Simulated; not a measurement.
**CHMg (doublet): wave-function methods side by side at angle C1–Mg2–H3 = 137.7°, 6-31G**

How much of the correlation energy of CHMg (doublet) does each wave-function method recover here?

Method: 6-31G, core rule «outside noble gas», up to 6 orbitals frozen; program: unnamed code, Gaussian basis.

The runs, in order: UHF; CCSD(T) on ROHF; CCSD(T) on UHF; BCCD(T) on ROHF; CISD as a restricted active space (open shells left free, so some higher excitations enter); CCSDT(Q) on ROHF; CCSDT(Q) on UHF; CCSDTQ on ROHF; CCSDTQ on UHF; CASSCF and MRCISD+Q, 3 electrons in 3 orbitals; CASSCF and NEVPT2, 3 electrons in 3 orbitals; Full CI.

29 further runs of the same task are left out: 12 for a known fault of the program, 14 that didn't finish, 3 set aside as unsound or not needed. Runs told in other sessions of the task aren't counted.

**1. The system**

The geometry derives from a PBE0/def2-TZVP stationary point (not a proven minimum). One angle is set to the value named; bond lengths are kept.

3 atoms, charge 0, spin multiplicity 2.

Atoms are counted from 1 here; the program's logs count them from 0.

Bond lengths: C1–Mg2 2.097 Å, Mg2–H3 1.697 Å. Angles: C1–Mg2–H3 137.7°.

In the tables R marks a restricted open-shell determinant and U an unrestricted one; 'pair' is the active space of 3 electrons in 3 orbitals; energies count from the table's Hartree-Fock row.

**2. UHF**

in.yaml reads:

```yaml
crystal:
  periodic: [false, false, false]
  atoms:
    - {symbol: C, position_ang: [0.496591, 0.000000, 1.369067]}
    - {symbol: Mg, position_ang: [-0.260001, 0.000000, -0.586603]}
    - {symbol: H, position_ang: [0.352120, 0.000000, -2.168839]}
basis:
  gaussian: {orbitals: 6-31G}
magnetization: {spin_polarized: true, initial_magnetization: 1}
hamiltonian: {xc: hf}
output: {orbitals: {seedname: orbitals}}
```

Started as:

```bash
$ dft run in.yaml --threads 1 --pin off --events-out ev --progress --plain --max-ram 2393MiB
```

Output, cut to the lines that bear on the results:

```text
Functional definition: HF
  name "HF"
  cite "Fock, Z. Phys. 61, 126 (1930) doi:10.1007/BF01340294"
  parent pbe
[...]
291 factors; integrals over basis functions are off by at most 1.0e-4 eV
[...]
mean field -6471.71382561 eV, -237.8310964061 hartree, gradient 5.7e-6 eV, S^2 1.660859; 8 other end points of the search recorded, 0 dependent functions left out
reference -6471.71382561 eV, -237.8310964061 hartree; 10, 9 occupied and 14, 15 virtual orbitals, 291 factors
Total energy: -6471.71382561 eV, -237.8310964061 hartree
```

It took 0.59 s on 1 thread of Arm Neoverse V2, shared host.

From the report: ⟨S²⟩ of the determinant 1.661 (pure doublet: 0.75). The determinant of HF (⟨S²⟩ 1.66) is far from a pure spin state, so its energy mixes those of several spin states; that is harmless only where they are near-degenerate.

**3. CCSD(T) on ROHF**

in.yaml, as its differences from that of step 2:

```diff
@@ -8,4 +8,3 @@
   gaussian: {orbitals: 6-31G}
-magnetization: {spin_polarized: true, initial_magnetization: 1}
-hamiltonian: {xc: hf}
-output: {orbitals: {seedname: orbitals}}
+magnetization: {spin_polarized: false, initial_magnetization: 1}
+correlation: {method: ccsd_t, electrons: outside_noble_gas}
```

The command is unchanged.

Output, cut to the lines that bear on the results:

```text
Functional definition: HF
  name "HF"
  cite "Fock, Z. Phys. 61, 126 (1930) doi:10.1007/BF01340294"
  parent pbe
[...]
291 factors; integrals over basis functions are off by at most 1.0e-4 eV
[...]
mean field -6470.93181534 eV, -237.8023580586 hartree, gradient 5.9e-6 eV, S^2 0.750000; 16 other end points of the search recorded, 0 dependent functions left out
[...]
6 core orbitals not correlated: weight in the atoms' cores, before any rotation towards them, 1.000 or more for the frozen orbitals, at most 0.000 for the correlated occupied ones
reference -6470.93181534 eV, -237.8023580586 hartree; 4, 3 occupied and 14, 15 virtual orbitals, 291 factors
second order -1.71989843 eV of doubles, -0.00832174 eV of singles
cycle   1  -2.48925400 eV  change   -1.3e-6 eV  update   8.4e-6
perturbative correction -0.06904626 eV, -0.0025374032 hartree
Total energy: -6473.49011559 eV, -237.8963738589 hartree
```

Wall time 2 s (1 thread of Arm Neoverse V2, shared host).

From the report: correlation -2.5583 eV; T1 0.047; largest double amplitude 0.08.

**4. CCSD(T) on UHF**

in.yaml, as its differences from that of step 3:

```diff
@@ -8,3 +8,3 @@
   gaussian: {orbitals: 6-31G}
-magnetization: {spin_polarized: false, initial_magnetization: 1}
+magnetization: {spin_polarized: true, initial_magnetization: 1}
 correlation: {method: ccsd_t, electrons: outside_noble_gas}
```

The command is unchanged.

Output, cut to the lines that bear on the results:

```text
Functional definition: HF
  name "HF"
  cite "Fock, Z. Phys. 61, 126 (1930) doi:10.1007/BF01340294"
  parent pbe
[...]
291 factors; integrals over basis functions are off by at most 1.0e-4 eV
[...]
mean field -6471.71382561 eV, -237.8310964061 hartree, gradient 2.4e-6 eV, S^2 1.660859; 24 other end points of the search recorded, 0 dependent functions left out
determinant -6471.71382561 eV, -237.8310964061 hartree, with singles and doubles -6473.94282880 eV, -237.9130107625 hartree
[...]
second order -1.43109195 eV of doubles, -0.00000000 eV of singles
cycle   1  -2.64071922 eV  change   -5.2e-7 eV  update   5.0e-6
[...]
cycle  10  -2.64070160 eV  change    1.7e-6 eV  update   4.0e-7
perturbative correction -0.42740084 eV, -0.0157066911 hartree
WARN: in the space of 8 natural orbitals, full CI finds another state of this spin 0.183 eV below this run's state, or below the method's energy where it doesn't find this run's state
WARN: the results are in doubt because among natural orbitals full CI differs from the method by +1.514 eV
Total energy: -6474.78192805 eV, -237.9438470911 hartree
In doubt: among natural orbitals full CI differs from the method by +1.514 eV
```

It took 4.6 s on 1 thread of Arm Neoverse V2, shared host.

From the report: ⟨S²⟩ of the determinant 1.661 (pure doublet: 0.75); correlation -3.0681 eV; T1 0.091; largest double amplitude 0.27. The determinant of CCSD(T) (⟨S²⟩ 1.66) is far from a pure spin state, so its energy mixes those of several spin states; high orders of coupled cluster remove much of that, low ones don't. The program marks this result as in doubt; its last lines say why.

**5. BCCD(T) on ROHF**

in.yaml, as its differences from that of step 4:

```diff
@@ -8,3 +8,3 @@
   gaussian: {orbitals: 6-31G}
-magnetization: {spin_polarized: true, initial_magnetization: 1}
-correlation: {method: ccsd_t, electrons: outside_noble_gas}
+magnetization: {spin_polarized: false, initial_magnetization: 1}
+correlation: {method: bccd_t, electrons: outside_noble_gas}
```

Same command.

Output, cut to the lines that bear on the results:

```text
Functional definition: HF
  name "HF"
  cite "Fock, Z. Phys. 61, 126 (1930) doi:10.1007/BF01340294"
  parent pbe
[...]
291 factors; integrals over basis functions are off by at most 1.0e-4 eV
[...]
mean field -6470.93181534 eV, -237.8023580586 hartree, gradient 5.9e-6 eV, S^2 0.750000; 16 other end points of the search recorded, 0 dependent functions left out
[...]
reference -6470.93181534 eV, -237.8023580586 hartree; 4, 3 occupied and 14, 15 virtual orbitals, 291 factors
second order -1.71989843 eV of doubles, -0.00832174 eV of singles
cycle   1  -2.48818310 eV  change    1.1e-3 eV  update   1.6e-2
[...]
cycle  23  -2.47952761 eV  change    1.0e-6 eV  update   8.3e-6
perturbative correction -0.07503189 eV, -0.0027573710 hartree
Total energy: -6473.48637484 eV, -237.8962363887 hartree
```

Wall time 2.2 s (1 thread of Arm Neoverse V2, shared host).

From the report: correlation -2.5546 eV; largest double amplitude 0.08.

**6. CISD as a restricted active space (open shells left free, so some higher excitations enter)**

in.yaml, as its differences from that of step 5:

```diff
@@ -9,2 +9,2 @@
 magnetization: {spin_polarized: false, initial_magnetization: 1}
-correlation: {method: bccd_t, electrons: outside_noble_gas}
+correlation: {active_space: {ras: {orbitals: [3, 1, 14], electrons: 7, max_holes: 2, max_particles: 2}, fixed_orbitals: true}}
```

Launched as before.

Output, cut to the lines that bear on the results:

```text
Functional definition: HF
  name "HF"
  cite "Fock, Z. Phys. 61, 126 (1930) doi:10.1007/BF01340294"
  parent pbe
[...]
291 factors; integrals over basis functions are off by at most 1.0e-4 eV
[...]
mean field -6470.93181534 eV, -237.8023580586 hartree, gradient 5.9e-6 eV, S^2 0.750000; 13 other end points of the search recorded, 0 dependent functions left out
reference -6470.93181534 eV, -237.8023580586 hartree; 10, 9 occupied and 14, 15 virtual orbitals, 291 factors
state -6473.29368188 eV, -237.8891550530 hartree
Total energy: -6473.29368188 eV, -237.8891550530 hartree
```

Run time: 0.81 s. Hardware: 1 thread of Arm Neoverse V2, shared host.

From the report: 2,866 determinants.

**7. CCSDT(Q) on ROHF**

in.yaml, as its differences from that of step 6:

```diff
@@ -9,2 +9,2 @@
 magnetization: {spin_polarized: false, initial_magnetization: 1}
-correlation: {active_space: {ras: {orbitals: [3, 1, 14], electrons: 7, max_holes: 2, max_particles: 2}, fixed_orbitals: true}}
+correlation: {method: ccsdt_q, electrons: outside_noble_gas}
```

The command is unchanged.

Output, cut to the lines that bear on the results:

```text
Functional definition: HF
  name "HF"
  cite "Fock, Z. Phys. 61, 126 (1930) doi:10.1007/BF01340294"
  parent pbe
[...]
511 factors; integrals over basis functions are off by at most 9.5e-8 eV
[...]
mean field -6470.93201559 eV, -237.8023654176 hartree, gradient 5.9e-6 eV, S^2 0.750000; 16 other end points of the search recorded, 0 dependent functions left out
[...]
reference -6470.93201559 eV, -237.8023654176 hartree; 4, 3 occupied and 14, 15 virtual orbitals, 511 factors
second order -1.71991222 eV of doubles, -0.00832163 eV of singles
cycle   1  -2.14496678 eV  change   -4.2e-1 eV  update   8.0e-2
[...]
cycle  84  -2.58862931 eV  change   -3.6e-7 eV  update   6.0e-7
perturbative correction -0.00671038 eV, -0.0002466018 hartree
Total energy: -6473.52735528 eV, -237.8977423919 hartree
```

Run time: 5.5 s. Hardware: 1 thread of Arm Neoverse V2, shared host.

From the report: correlation -2.5953 eV; T1 0.052; largest double amplitude 0.10.

**8. CCSDT(Q) on UHF**

in.yaml, as its differences from that of step 7:

```diff
@@ -8,3 +8,3 @@
   gaussian: {orbitals: 6-31G}
-magnetization: {spin_polarized: false, initial_magnetization: 1}
+magnetization: {spin_polarized: true, initial_magnetization: 1}
 correlation: {method: ccsdt_q, electrons: outside_noble_gas}
```

Same command.

Output, cut to the lines that bear on the results:

```text
Functional definition: HF
  name "HF"
  cite "Fock, Z. Phys. 61, 126 (1930) doi:10.1007/BF01340294"
  parent pbe
[...]
511 factors; integrals over basis functions are off by at most 9.5e-8 eV
[...]
mean field -6471.71403427 eV, -237.8311040741 hartree, gradient 2.4e-6 eV, S^2 1.660861; 24 other end points of the search recorded, 0 dependent functions left out
determinant -6471.71403427 eV, -237.8311040741 hartree, with singles and doubles -6473.94304602 eV, -237.9130187451 hartree
[...]
second order -1.43110052 eV of doubles, -0.00000000 eV of singles
cycle   1  -1.79223989 eV  change   -3.6e-1 eV  update   7.2e-2
[...]
perturbative correction -0.01123934 eV, -0.0004130380 hartree
the amplitudes ended above the screening CCSD energy; trying again from the screening CCSD amplitudes
[...]
cycle  40  -3.12826031 eV  change   -5.4e-8 eV  update   1.6e-7
WARN: the amplitudes ended 0.835 eV above the screening CCSD of this reference; a lower solution may exist
Total energy: -6473.53083932 eV, -237.8978704281 hartree
```

Wall time 12 s (1 thread of Arm Neoverse V2, shared host).

From the report: ⟨S²⟩ of the determinant 1.661 (pure doublet: 0.75); correlation -1.8168 eV; T1 0.198; largest double amplitude 0.10. The determinant of CCSDT(Q) (⟨S²⟩ 1.66) is far from a pure spin state, so its energy mixes those of several spin states; high orders of coupled cluster remove much of that, low ones don't. The report marks this result as in doubt.

**9. CCSDTQ on ROHF**

in.yaml, as its differences from that of step 8:

```diff
@@ -8,3 +8,3 @@
   gaussian: {orbitals: 6-31G}
-magnetization: {spin_polarized: true, initial_magnetization: 1}
-correlation: {method: ccsdt_q, electrons: outside_noble_gas}
+magnetization: {spin_polarized: false, initial_magnetization: 1}
+correlation: {method: ccsdtq, electrons: outside_noble_gas}
```

The command is unchanged.

Output, cut to the lines that bear on the results:

```text
Functional definition: HF
  name "HF"
  cite "Fock, Z. Phys. 61, 126 (1930) doi:10.1007/BF01340294"
  parent pbe
[...]
511 factors; integrals over basis functions are off by at most 9.5e-8 eV
[...]
mean field -6470.93201559 eV, -237.8023654176 hartree, gradient 5.9e-6 eV, S^2 0.750000; 16 other end points of the search recorded, 0 dependent functions left out
[...]
6 core orbitals not correlated: weight in the atoms' cores, before any rotation towards them, 1.000 or more for the frozen orbitals, at most 0.000 for the correlated occupied ones
reference -6470.93201559 eV, -237.8023654176 hartree; 4, 3 occupied and 14, 15 virtual orbitals, 511 factors
second order -1.71991222 eV of doubles, -0.00832163 eV of singles
cycle   1  -2.14496678 eV  change   -4.2e-1 eV  update   8.0e-2
[...]
cycle  86  -2.59730101 eV  change   -2.6e-7 eV  update   8.1e-7
Total energy: -6473.52931660 eV, -237.8978144691 hartree
```

Wall time 44 s (1 thread of Arm Neoverse V2, shared host).

From the report: correlation -2.5973 eV; T1 0.052; largest double amplitude 0.11.

(Part 1 of 3 ends here.)
